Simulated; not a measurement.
ScAl₃ (Cu3Au type, space group No. 221), plane-wave PAW PBEsol, all energies at zero smearing, with the estimated change up to a 700 eV cutoff added, with one set of potentials and settings (totals compare only within such a set). Cell of 4 atoms (3 Al, 1 Sc): -3686.907 eV.

```csv
element,reference phase,E (eV/atom)
Al,"Fm-3m, 1 atoms in the cell",-524.5507
Sc,"P6_3/mmc, 2 atoms in the cell",-2111.3699
```

Formation energy per atom, worked out: (-3686.907 − 3×(-524.5507) − 1×(-2111.3699))/4 = -0.471 eV/atom (-45 kJ per mol of atoms), at 0 K, without zero-point energy or fitted corrections.

Measured, for comparison: ΔH_f (eV/atom) -0.45 [room temperature; 298 K; as given in Amanda Wang, Ryan Kingsbury, Matthew McDermott et al., Scientific Reports (2021), doi:10.1038/s41598-021-94550-5] against -0.47. The calculation is for a static lattice.

Space group Pm-3m (Cu3Au type). The cell was relaxed with PBEsol under the symmetry of its start. No spin polarisation was allowed. The references are the lowest solids computed at this level, not always the standard phases.

Potentials: the later of the program's two PAW sets.
